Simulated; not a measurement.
# CrCl2 (quintet): reading failed and doubtful runs

Aim: try 2 inputs for CrCl2 (quintet) as typed, read how each ends, and find what has to change.

Program: an electronic-structure code, Gaussian basis. Level of theory: the settings change from run to run. These are calculated values, not measurements.

4 further runs of the same task are left out: 1 for a known fault of the program, 3 that didn't finish.

**1. The relaxed structure**

The structure was relaxed beforehand with PBE-D4 in a triple-zeta def2 set.

3 atoms, charge 0, spin multiplicity 5.

Atoms are counted from 1 here; the program's logs count them from 0.

Bond lengths: Cr1–Cl2 2.173 Å, Cr1–Cl3 2.173 Å. Angles: Cl2–Cr1–Cl3 180.0°.

**2. Try 1**

in.yaml

```yaml
crystal:
  periodic: [false, false, false]
  atoms:
    - {symbol: Cr, position_ang: [0.000081, 0.000046, -0.000002]}
    - {symbol: Cl, position_ang: [-0.015944, -0.020047, 2.173319]}
    - {symbol: Cl, position_ang: [0.015862, 0.020001, -2.173327]}
basis:
  gaussian: {orbitals: def2-SVP, fitting: {mean_field: cc-pVTZ-jkfit}}
total_charge: -1
magnetization: {spin_polarized: true, initial_magnetization: 1}
hamiltonian: {xc: {name: HF}, dispersion: d4}
scf: {lower_state_search: off}
```

Started as:

```bash
$ dft run in.yaml --threads 2 --pin off --events-out ev --progress --plain --max-ram 4352MiB
```

What it wrote:

```text
Functional definition: HF
  name "HF"
  cite "Fock, Z. Phys. 61, 126 (1930) doi:10.1007/BF01340294"
  parent pbe
  exchange = exact_x
  correlation = 0
these checks for a lower state are left out or cut short: stability, starts, cluster_reference, orbital_swaps, neighbouring_geometries, increment
Error: <dir> the basis set cc-pVTZ-JKFIT has no functions for Cr
```

It took 0.05 s on 2 threads of Intel Xeon 6975P-C, shared host.

Diagnosis: The program refused the input. The fitting set named has no entry for an element of this molecule. Cure: leave the fitting key out, or name a set that covers all elements and suits the basis. The input also asks for charge -1 and multiplicity 2, not those of the species named; set them back first.

**3. Try 2**

in.yaml

```yaml
crystal:
  periodic: [false, false, false]
  atoms:
    - {symbol: Cr, position_ang: [0.329490, 0.260370, 1.991253]}
    - {symbol: Cl, position_ang: [0.029490, -0.039630, 1.991253]}
    - {symbol: Cl, position_ang: [-0.000329, -0.015165, -2.128426]}
basis:
  gaussian: {orbitals: aug-cc-pVDZ, fitting: {mean_field: def2-universal-jkfit}, point_charges: [{charge: 1.00, position_ang: [3.471, -0.086, 0.403]}]}
total_charge: -1
magnetization: {spin_polarized: true, initial_magnetization: 1}
hamiltonian: {xc: {name: PBE0}, dispersion: d3bj, pseudopotentials: {relativity: none}}
output: {forces: true}
```

Same command.

What it wrote (excerpt; [...] marks lines left out):

```text
Functional definition: PBE0
  name "PBE0"
  cite "Adamo & Barone, J. Chem. Phys. 110, 6158 (1999) doi:10.1063/1.478522"
  cite "Perdew, Burke & Ernzerhof, Phys. Rev. Lett. 77, 3865 (1996) doi:10.1103/PhysRevLett.77.3865"
  parent pbe
[...]
520 factors; integrals over basis functions are off by at most 1.8e-1 eV
[...]
mean field -51984.14506258 eV, -1910.3820949306 hartree, gradient 3.2e-6 eV, S^2 1.113844; 19 other end points of the search recorded, 0 dependent functions left out
[...]
reference -51984.14510599 eV, -1910.3820965262 hartree; 30, 29 occupied and 83, 84 virtual orbitals, 520 factors
Total energy: -51984.20895684 eV, -1910.3844430014 hartree
Atom 0 at     0.329490     0.260370     1.991253 Å, force  6703.098987  6703.787000    -1.234647 eV/Å
Atom 1 at     0.029490    -0.039630     1.991253 Å, force -6702.329206 -6703.850708     0.507652 eV/Å
Atom 2 at    -0.000329    -0.015165    -2.128426 Å, force     0.496653     0.102203     0.624026 eV/Å
Dipole moment:    -1.117823     0.534924     1.815513 e Å
```

Run time: 26 s. Hardware: 2 threads of Intel Xeon 6975P-C, shared host.

Diagnosis: It ended without an error, which proves nothing about the input. One atom was put on top of another. The shortest distance is 0.42 Å (Cr1–Cl2), against 2.17 Å in the relaxed molecule. It also asks for charge -1 and multiplicity 2, another species or state than the molecule above. Its coordinates are also moved off the relaxed structure. Its energy is no property of the relaxed molecule. Fix: restore the atom's position, and remove the point charge, and set charge and spin to those of the species named.

**4. Summary**

```csv
try,level,ended,cause,time
1,HF/def2-SVP,refused,the fitting set named has no entry for an element of this molecule,0.05 s
2,PBE0/aug-cc-pVDZ,converged,one atom was put on top of another,26 s
```

1 refused, 1 converged. A refusal costs next to no computing time. The dangerous case is the input that converges on a wrong geometry, charge, spin, basis or grid: often only a look at the input shows it.
